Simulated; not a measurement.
SnS (Pnma, No. 62): band gap by level of theory

The reference, 1.08 eV (measured, temperature not stated, no zero-point or thermal correction, compiled measured gap; kind and temperature not stated; as tabulated in Kothakonda et al. (2022), arXiv:2208.02841), is not set against levels without spin–orbit coupling; no pair of rows here isolates what that coupling does to this gap.

| level (code) | value (eV) | cell (Å³/atom) |
|---|---|---|
| PBEsol+SOC | ___ | 23.40 |
| PBE-D3(BJ) | 0.76 | 23.76 |
| PBE-D4 | 0.76 | 23.76 |

Task: Some entries are withheld; supply them.

Result: 
- PBEsol+SOC, value (eV): 0.63 (indirect)

Computed values are for a static lattice. Levels without +SOC have no spin–orbit coupling; where heavier elements are present it shifts gaps, mostly down, and can invert bands.  PBEsol+SOC, PBE-D3(BJ), PBE-D4: the relaxation could not lower the start's symmetry, so the cell can be a saddle point above a distorted one. PBE-D3(BJ), PBE-D4: the gap is read on the k mesh or supercell of the run alone and can be too large. PBEsol+SOC and PBE-D3(BJ) are taken at their own relaxed cells; the PBE-D4 relaxation stayed at the PBE-D3(BJ) cell, so the equal volumes and gaps of these two are no independent agreement. PBE-D4: the run warned that an interatomic distance lies near a switch of the dispersion term, which can move the relaxed cell. Cutoffs and k meshes differ between the levels. The program's density-functional and Hartree–Fock values are scalar-relativistic unless marked +SOC, with PAW data made under PBE.
